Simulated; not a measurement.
Species: C$_{2}$H$_{4}$O$_{2}$, charge 0, singlet. C2H4O2 (SMILES CC(=O)O).
B3LYP-D3(BJ)/def2-TZVP minimum from the program:
```xyz
8

C     -0.0002     0.1555     0.0020
O      0.1796     1.3444     0.0215
O     -1.2408    -0.3915    -0.0081
H     -1.8728     0.3444     0.0037
C      1.0672    -0.8999    -0.0128
H      2.0452    -0.4283    -0.0186
H      0.9651    -1.5397     0.8649
H      0.9497    -1.5333    -0.8929
```
Charge 0, spin multiplicity 1.

Property: enthalpy of formation at 298 K (by atomisation, with harmonic B3LYP-D3(BJ) thermal terms and the atoms' measured values of the G2/97 table; no spin-orbit terms), in kJ/mol. Radicals and triplets start from unrestricted determinants; spin-orbit coupling is neglected. CBS(X,Y): correlation extrapolated as X^-3, Hartree-Fock from the larger set. A bracket is a step between two methods taken in the basis named. Functionals run without relativity, which enters their misses. Double hybrids freeze cores in their MP2 part. 'core' is core correlation in cc-pwCVTZ, 'X2C' scalar relativity in cc-pVTZ-DK, both at CCSD(T). For partners of very few electrons the exact lower level stands in for a higher one.

Measured: -103.4 kcal/mol, -432.6 kJ/mol (G2/97 table in ASE (Curtiss et al.)); atomic spin-orbit terms, which the calculations lack, would raise the computed values.

Task: How far off this value is PBE/def2-TZVPD, in which direction, and which of these levels come nearer: r2SCAN/def2-TZVPD, B3LYP/def2-TZVPD, PBE0/def2-TZVPD, wB97M-V/def2-TZVPD, B2PLYP/def2-TZVPD, CCSD(T)/CBS(cc-pVTZ,cc-pVQZ) + core + X2C?

Result: PBE gives -530.5 kJ/mol, 97.9 kJ/mol below it. Errors of the others: r2SCAN/def2-TZVPD -6.9; B3LYP/def2-TZVPD 27.8; PBE0/def2-TZVPD 2.8; wB97M-V/def2-TZVPD -2.3; B2PLYP/def2-TZVPD 41.5; CCSD(T)/CBS(cc-pVTZ,cc-pVQZ) + core + X2C -1.8; CCSD(T)/CBS(cc-pVTZ,cc-pVQZ) + [CCSDT(Q) - CCSD(T)]/cc-pVDZ + core + X2C -5.6 kJ/mol. Nearer than PBE: r2SCAN/def2-TZVPD, B3LYP/def2-TZVPD, PBE0/def2-TZVPD, wB97M-V/def2-TZVPD, B2PLYP/def2-TZVPD, CCSD(T)/CBS(cc-pVTZ,cc-pVQZ) + core + X2C, CCSD(T)/CBS(cc-pVTZ,cc-pVQZ) + [CCSDT(Q) - CCSD(T)]/cc-pVDZ + core + X2C.
